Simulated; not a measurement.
**Ladder of methods for the elastic constant C11 of antiferromagnetic bcc Cr**

Reference value: 394 GPa (measured, 4 K, zero-point motion not removed; as tabulated in Bienvenu et al. (2020), arXiv:2105.09651).

Which of these levels comes closest to the reference?
(A) PBE
(B) PBEsol
(C) LDA

A, PBE

```tsv
level (code)	value (GPa)	cell (Å³/atom)	difference (%)
LDA	569	10.84	+44
PBE	432	11.77	+9.6
PBEsol	534	11.14	+36
```

Of the ranked levels PBE (+9.6 %) comes nearest. Among them LDA (+44 %) misses by most. Of the ranked levels only PBE lands within 20 %. A very large miss is first of all the level's own, though another phase or state, or a fault of the measured value, is possible (LDA).

The reference isn't brought to a static lattice, while the calculations are for one, so the differences are not the levels' errors alone. Spin-polarised runs: PBE (opposed moments). With LDA and PBEsol the moments vanished, so their elastic constants are those of the non-magnetic crystal, run without spin. LDA, PBE, PBEsol: shear constants of such metals converge slowly with the k mesh. PBE: the commensurate order stands in for chromium's spin-density wave, and the size of the moments varies much between levels. Each level is taken at its own relaxed cell. The program's density-functional and Hartree–Fock values are scalar-relativistic unless marked +SOC, with PAW data made under PBE.

Differences are worked out from the printed values.
